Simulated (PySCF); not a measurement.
**NaCl (SMILES [Na][Cl]) at SVWN5/STO-6G**

Aim: the energy change on altering one bond length of NaCl at SVWN5/STO-6G, from 2 runs. 

The results are computed with PySCF 2.14.0.

12 further runs of the same task are left out: 12 set aside as unsound or not needed.

### Step 1. The molecule

The species is NaCl (2 atoms), meant as a singlet with charge 0. SMILES: `[Na][Cl]`. The coordinates come from a PBE0-D4/def2-TZVP relaxation.

Bond lengths: Na1–Cl2 2.358 Å.

### Step 2. A single-point energy at SVWN5/STO-6G

The input, input.py:

```python
# [Na][Cl]
from pyscf import gto, dft

system = gto.M(
    atom='''
Na    -1.870073     0.574666    -0.976988
Cl     1.925820    -0.688238     0.984547
''',
    spin=0,
    basis='sto-6g',
    charge=0,
    verbose=4,
    unit='bohr',
    max_memory=1860,
)

myscf = dft.RKS(system, xc='svwn')
myscf.conv_tol = 1e-10
myscf.grids.level = 5
myscf.kernel()
if not myscf.converged:
    myscf = myscf.newton().run(myscf.mo_coeff, myscf.mo_occ)

energy = myscf.e_tot
print('E = %.10f Eh' % energy)
```

The run is started by

```sh
$ OMP_NUM_THREADS=1 python input.py
```

Output:

```text
PySCF version 2.14.0

[INPUT] num. atoms = 2
[INPUT] num. electrons = 28
[INPUT] charge = 0
[INPUT] spin (= nelec alpha-beta = 2S) = 0
[INPUT] symmetry False subgroup None
[INPUT] Mole.unit = bohr
[INPUT] Symbol           X                Y                Z      unit          X                Y                Z       unit  Magmom
[INPUT]  1 Na    -0.989600014357   0.304100151091  -0.516999784942 AA   -1.870073000000   0.574666000000  -0.976988000000 Bohr   0.0
[INPUT]  2 Cl     1.019100056334  -0.364199865289   0.520999835480 AA    1.925820000000  -0.688238000000   0.984547000000 Bohr   0.0

nuclear repulsion = 41.9707361051905
number of shells = 10
number of NR pGTOs = 108
number of NR cGTOs = 18
basis = sto-6g
ecp = {}

******** <class 'pyscf.dft.rks.RKS'> ********
method = RKS
initial guess = minao
damping factor = 0
level_shift factor = 0
DIIS = <class 'pyscf.scf.diis.CDIIS'>
diis_start_cycle = 1
diis_space = 8
diis_damp = 0
SCF conv_tol = 1e-10
SCF conv_tol_grad = None
SCF max_cycles = 50
direct_scf = True
direct_scf_tol = 1e-13
XC library pyscf.dft.libxc version 7.0.0
    S. Lehtola, C. Steigemann, M. J.T. Oliveira, and M. A.L. Marques.,  SoftwareX 7, 1–5 (2018)
XC functionals = svwn
    P. A. M. Dirac.,  Math. Proc. Cambridge Philos. Soc. 26, 376 (1930)
    F. Bloch.,  Z. Phys. 57, 545 (1929)
    S. H. Vosko, L. Wilk, and M. Nusair.,  Can. J. Phys. 58, 1200 (1980)
radial grids:
    Treutler-Ahlrichs [JCP 102, 346 (1995); DOI:10.1063/1.469408] (M4) radial grids

becke partition: Becke, JCP 88, 2547 (1988); DOI:10.1063/1.454033
pruning grids: <function nwchem_prune>
grids dens level: 5
symmetrized grids: False
atomic radii adjust function: <function treutler_atomic_radii_adjust>
small_rho_cutoff = 0
Set gradient conv threshold to 1e-05
Initial guess from minao.
tot grids = 83648
init E= -617.466123530492
  HOMO = -0.437416066242705  LUMO = 0.0907497910538287  gap/eV = 14.37213
cycle= 1 E= -617.866156894579  delta_E= -0.4  |g|= 0.358  |ddm|= 1.17
  HOMO = 0.0318101608666709  LUMO = 0.133438400858894  gap/eV = 2.76545
cycle= 2 E= -617.86593823539  delta_E= 0.000219  |g|= 0.372  |ddm|= 1.38
  HOMO = -0.0246740177565143  LUMO = 0.181853023987492  gap/eV = 5.61989
cycle= 3 E= -617.909963366985  delta_E= -0.044  |g|= 0.0128  |ddm|= 0.716
  HOMO = -0.0181462543128005  LUMO = 0.178894842927279  gap/eV = 5.36176
cycle= 4 E= -617.910046498298  delta_E= -8.31e-05  |g|= 0.0012  |ddm|= 0.0407
  HOMO = -0.0188700808956245  LUMO = 0.179057271854342  gap/eV = 5.38588
cycle= 5 E= -617.910047635187  delta_E= -1.14e-06  |g|= 4.88e-05  |ddm|= 0.00447
  HOMO = -0.0188387708640133  LUMO = 0.179057741663502  gap/eV = 5.38504
cycle= 6 E= -617.91004763654  delta_E= -1.35e-09  |g|= 2.19e-06  |ddm|= 0.000148
  HOMO = -0.0188404061706652  LUMO = 0.179057798055004  gap/eV = 5.38508
cycle= 7 E= -617.910047636544  delta_E= -3.41e-12  |g|= 6.93e-09  |ddm|= 7.89e-06
  HOMO = -0.0188404053350688  LUMO = 0.179057797342798  gap/eV = 5.38508
Extra cycle  E= -617.910047636544  delta_E= 1.14e-13  |g|= 4.73e-09  |ddm|= 2.5e-08
converged SCF energy = -617.910047636544
E = -617.9100476365 Eh
```

Wall time 1.5 s (1 thread of Arm Neoverse V1, shared host); peak memory 0.13 GiB.

### Step 3. The distorted shape

The input, calc.py:

```python
from pyscf import gto, dft

system = gto.Mole()
system.atom = '''
Na    -2.629269     0.827252    -1.369305
Cl     1.925820    -0.688238     0.984547
'''
system.verbose = 3
system.basis = 'sto-6g'
system.unit = 'bohr'
system.max_memory = 1860
system.build()

myscf = dft.RKS(system)
myscf.xc = 'svwn'
myscf.conv_tol = 1e-10
myscf.grids.level = 5
myscf.kernel()
if not myscf.converged:
    myscf = myscf.newton().run(myscf.mo_coeff, myscf.mo_occ)

e_tot = myscf.e_tot
print(f'total energy: {e_tot:.8f} hartree')
```

The run is started by

```sh
$ OMP_NUM_THREADS=1 python calc.py
```

Output:

```text
converged SCF energy = -617.861148953353
total energy: -617.86114895 hartree
```

Wall time 1.5 s (1 thread of Arm Neoverse V1, shared host); peak memory 0.13 GiB.

### Step 4. Outcome

Level: SVWN5/STO-6G.

```
                                                           quantity          value
                                          first shape: total energy  -617.91005 Eh
                                         first shape: dipole moment         9.05 D
                                           first shape: HOMO energy       -0.51 eV
                                           first shape: LUMO energy        4.87 eV
                                         first shape: HOMO–LUMO gap        5.39 eV
                                      distorted shape: total energy  -617.86115 Eh
                                     distorted shape: dipole moment        11.21 D
                                       distorted shape: HOMO energy        0.54 eV
                                       distorted shape: LUMO energy        3.74 eV
                                     distorted shape: HOMO–LUMO gap        3.21 eV
energy change with the Na1–Cl2 bond stretched from 2.358 to 2.829 Å       1.331 eV
```

In words: With the Na1–Cl2 bond stretched from 2.358 to 2.829 Å the energy rises by 1.33 eV (128 kJ/mol). The first shape isn't relaxed at this level, so the change isn't measured from a minimum. The minimal basis adds a large error of its own.
